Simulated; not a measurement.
According to PBE (plane waves, PAW), KNbO₃ in the cubic perovskite structure (Pm-3m) relaxes to a = 4.026 Å. K has 12 nearest neighbours from 2.85 Å (cuboctahedral); Nb has 6 nearest neighbours from 2.01 Å (octahedral). Against the elements it lies at -2.50 eV/atom, with no fitted shifts.

The Kohn–Sham gap is 1.53 eV (indirect). The valence maximum lies at R and the conduction minimum at Γ.

The bulk modulus is 175 GPa.

Measured, for comparison: a (Å) 4.020 [high temperature; as given in Yubo Zhang, Jianwei Sun, John P. Perdew et al., Physical review. B. (2017), arXiv:1702.04817] against 4.026. The calculation is for a static lattice.

This is a known high-temperature phase of the composition, computed here at zero pressure and temperature. Symmetry was held in the PBE relaxation; whether a distortion lowers the energy is not shown. No spin polarisation was allowed. The references are the lowest solids computed at this level, not always the standard phases (solids in place of the gases). Spin–orbit coupling is left out wherever it is not named.

Potentials: the later of the program's two PAW sets.
